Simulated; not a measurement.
Zinc-blende HgTe was calculated with RPBE (PAW).

Settings: plane-wave cutoff 520 eV, 10×10×10 k mesh, Fermi–Dirac smearing 0.01 eV, scalar-relativistic PAW data made under PBE.

Cell (relaxed at this level):

```
HgTe
1.0
    0.00000     3.37810     3.37810
    3.37810     0.00000     3.37810
    3.37810     3.37810     0.00000
Hg Te
1 1
Direct
  0.00000   0.00000   0.00000
  0.25000   0.25000   0.25000
```

Q: Estimate the bulk modulus B0 and pressure derivative B′ of the bulk modulus that the calculation returns.

A: 
- bulk modulus B0: 28.4 GPa
- pressure derivative B′ of the bulk modulus: 5.3

The run finds no gap.

Measured, for comparison: bulk modulus 42.3 GPa (temperature not stated, no zero-point or thermal correction; as tabulated in Toher et al. (2017), arXiv:1611.05714). Computed (rounded) less measured: bulk modulus -33 %.

Note: the cell's volume is over a tenth larger than the published one. RPBE tends to overestimate volumes, and a larger volume goes with a lower bulk modulus.

Spin–orbit coupling is not included; it can shift volumes and moduli, but opens no gap in unstrained zinc-blende HgTe, where symmetry keeps the bands touching at Γ.

The computed numbers hold no vibrational or temperature effects.

The program is a quantum-chemistry and plane-wave code.
